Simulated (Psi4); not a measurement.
# UTPSS/cc-pVTZ run of NO2 (nitrogen dioxide)

What is the energy change on altering one bond length of NO2 (nitrogen dioxide) at UTPSS/cc-pVTZ? 

The results are computed with Psi4 1.11.

2 further runs of the same task are left out: 2 set aside as unsound or not needed.

**What was measured.**

NIST CCCBDB quotes, for the gas: dipole moment 0.32 D.

The runs below are set against these values where they give the same quantity.

## 1. The molecule

NO2 has 3 atoms, charge 0, and is taken as a doublet. As SMILES, `[O]N=O`. The shape is that of a PBE0-D4/def2-TZVP optimisation.

Bond lengths: O1–N2 1.183 Å, N2–O3 1.183 Å. Angles: O1–N2–O3 134.8°.

## 2. Energy and forces at UTPSS/cc-pVTZ

File job.dat:

```
memory 2.2 GB

molecule {
  0 2
  O      0.209760    -1.082190     0.000620
  N     -0.265470    -0.009110    -0.145890
  O      0.055690     1.091300     0.145270
  symmetry c1
}

set basis cc-pVTZ
set reference uks
set puream true
set e_convergence 1e-09
set d_convergence 1e-08
set scf_type pk
set dft_radial_points 99
set dft_spherical_points 590
set maxiter 100

E, wfn = gradient('tpss', return_wfn=True)
oeprop(wfn, 'MAYER_INDICES', 'MULLIKEN_CHARGES', 'LOWDIN_CHARGES')
```

Started as:

```bash
$ psi4 -n 1 job.dat job.out
```

job.out:

```text
[...]
  Running in c1 symmetry.
[...]
  Nuclear repulsion =   65.620562169471725
[...]
  Multiplicity = 2
[...]
  Nalpha       = 12
  Nbeta        = 11
[...]
    Number of basis functions: 90
[...]
   @UKS iter   1:  -205.11040171742249   -5.57984e-02   5.79746e-03 ADIIS/DIIS
[...]
   @UKS iter  11:  -205.19380114963383   -3.75167e-12   5.65680e-09 DIIS
[...]
   @S^2 Observed:                7.523957023E-01
[...]
    Orbital Energies [Eh]
    ---------------------
    Alpha Occupied:
       1A    -18.989136     2A    -18.989132     3A    -14.329187
       4A     -1.213817     5A     -1.070582     6A     -0.617132
       7A     -0.525318     8A     -0.523720     9A     -0.518925
      10A     -0.340596    11A     -0.332210    12A     -0.231602
    Alpha Virtual:
      13A     -0.111213    14A      0.170986    15A      0.279096
      16A      0.360669    17A      0.385012    18A      0.387603
      19A      0.454241    20A      0.518393    21A      0.549426
      22A      0.568050    23A      0.594486    24A      0.628562
      25A      0.632620    26A      0.879222    27A      0.880012
[...]
  @UKS Final Energy:  -205.19380114963383
   => Energetics <=
    Nuclear Repulsion Energy =             65.6205621694717252
    One-Electron Energy =                -410.2384280797153906
    Two-Electron Energy =                 163.4469493175573973
    DFT Exchange-Correlation Energy =     -24.0228845569475666
    Empirical Dispersion Energy =           0.0000000000000000
    VV10 Nonlocal Energy =                  0.0000000000000000
    Total Energy =                       -205.1938011496338277
[...]
 Multipole Moments:
 ------------------------------------------------------------------------------------
     Multipole            Electronic (a.u.)      Nuclear  (a.u.)        Total (a.u.)
 ------------------------------------------------------------------------------------
 L = 1.  Multiply by 2.5417464519 to convert [e a0] to [Debye]
 Dipole X            :         -0.1013043            0.0022473           -0.0990569
 Dipole Y            :         -0.0030677            0.0000679           -0.0029998
 Dipole Z            :         -0.0000000            0.0000000           -0.0000000
 Magnitude           :                                                    0.0991024
[...]
  -Total Gradient:
     Atom            X                  Y                   Z
    ------   -----------------  -----------------  -----------------
       1       -0.015421036495     0.033476141207    -0.000000000000
       2        0.028793666185     0.000864205062     0.000000000000
       3       -0.013370864906    -0.034340292326    -0.000000000000
[...]
  Mulliken Charges: (a.u.)
   Center  Symbol    Alpha    Beta     Spin     Total
       1     O     4.20128  3.93168  0.26960 -0.13296
       2     N     3.59744  3.13664  0.46081  0.26592
       3     O     4.20128  3.93168  0.26960 -0.13296
   Total alpha = 12.00000, Total beta = 11.00000, Total charge = -0.00000
  Lowdin Charges: (a.u.)
   Center  Symbol    Alpha    Beta     Spin     Total
       1     O     4.08968  3.81923  0.27045  0.09109
       2     N     3.82063  3.36154  0.45909 -0.18217
       3     O     4.08969  3.81923  0.27045  0.09108
[...]
```

Wall time 32 s (1 thread of AMD EPYC 9R45 (Zen 5), shared host); peak memory 1.3 GiB.

## 3. The distorted shape, same level

File job.in:

```
memory 2200 MB

molecule {
  0 2
  O      0.113421    -1.412283    -0.086720
  N     -0.361809    -0.339203    -0.233230
  O      0.055690     1.091300     0.145270
  symmetry c1
  no_reorient
  no_com
}

set basis cc-pVTZ
set reference uks
set puream true
set e_convergence 1e-09
set d_convergence 1e-08
set scf_type pk
set dft_radial_points 99
set dft_spherical_points 590
set maxiter 100

energy_value, wavefunction = gradient("tpss", return_wfn=True)
oeprop(wavefunction, "QUADRUPOLE", "LOWDIN_CHARGES", "MAYER_INDICES", title="TPSS")
```

Started as:

```bash
$ psi4 -i job.in -o job.out -n 1
```

job.out, shortened:

```text
[...]
  Running in c1 symmetry.
[...]
  Nuclear repulsion =   57.796282801768882
[...]
  Multiplicity = 2
[...]
  Nalpha       = 12
  Nbeta        = 11
[...]
    Number of basis functions: 90
[...]
   @UKS iter   1:  -205.01581960304298   -4.22299e-01   6.38797e-03 ADIIS/DIIS
[...]
   @UKS iter  16:  -205.14333448760053   -4.77485e-12   8.27197e-09 DIIS
[...]
   @S^2 Observed:                7.592496809E-01
[...]
  @UKS Final Energy:  -205.14333448760053
   => Energetics <=
    Nuclear Repulsion Energy =             57.7962828017688821
    One-Electron Energy =                -394.9614389409306341
    Two-Electron Energy =                 155.8387783127007822
    DFT Exchange-Correlation Energy =     -23.8169566611395531
    Empirical Dispersion Energy =           0.0000000000000000
    VV10 Nonlocal Energy =                  0.0000000000000000
    Total Energy =                       -205.1433344876005265
[...]
  -Total Gradient:
     Atom            X                  Y                   Z
    ------   -----------------  -----------------  -----------------
       1        0.004887493716    -0.042281367278    -0.001781868691
       2       -0.021048294828    -0.048670996622    -0.016614180073
       3        0.016158695947     0.090951003683     0.018394756271
[...]
 Multipole Moments:
 ------------------------------------------------------------------------------------
     Multipole            Electronic (a.u.)      Nuclear  (a.u.)        Total (a.u.)
 ------------------------------------------------------------------------------------
 L = 1.  Multiply by 2.5417464519 to convert [e a0] to [Debye]
 Dipole X            :          2.2032551           -2.2294516           -0.0261966
 Dipole Y            :          8.8716460           -9.3395651           -0.4679191
 Dipole Z            :          2.1364862           -2.2000381           -0.0635519
 Magnitude           :                                                    0.4729412
 L = 2.  Multiply by 1.3450342976 to convert [e a0^2] to [Debye ang]
 Quadrupole XX       :        -15.2586585            3.7284269          -11.5302316
 Quadrupole XY       :          0.1208563            0.2279142            0.3487704
[...]
```

Wall time 41 s (1 thread of AMD EPYC 9R45 (Zen 5), shared host); peak memory 1.3 GiB.

## 4. Outcome

Level: UTPSS/cc-pVTZ.

| quantity | value |
| --- | --- |
| first shape: total energy | -205.19380 Eh |
| first shape: dipole moment | 0.25 D |
| first shape: HOMO energy (highest over α and β) | -6.30 eV |
| first shape: LUMO energy (lowest over α and β) | -4.47 eV |
| first shape: ⟨S²⟩ | 0.752 |
| first shape: largest force on an atom | 1.895 eV/Å |
| distorted shape: total energy | -205.14333 Eh |
| distorted shape: dipole moment | 1.20 D |
| distorted shape: HOMO energy (highest over α and β) | -7.53 eV |
| distorted shape: LUMO energy (lowest over α and β) | -5.50 eV |
| distorted shape: ⟨S²⟩ | 0.759 |
| distorted shape: largest force on an atom | 4.843 eV/Å |
| energy change with the N2–O3 bond stretched from 1.183 to 1.538 Å | 1.373 eV |

With the N2–O3 bond stretched from 1.183 to 1.538 Å the energy rises by 1.37 eV (133 kJ/mol). The first shape isn't relaxed at this level, so the change isn't measured from a minimum. The largest force (first shape) is 1.90 eV/Å: the shape isn't a stationary point for this species at this level. Experiment gives 0.32 D for the dipole moment (NIST CCCBDB), so the computed value is 0.07 D (21 %) too low.
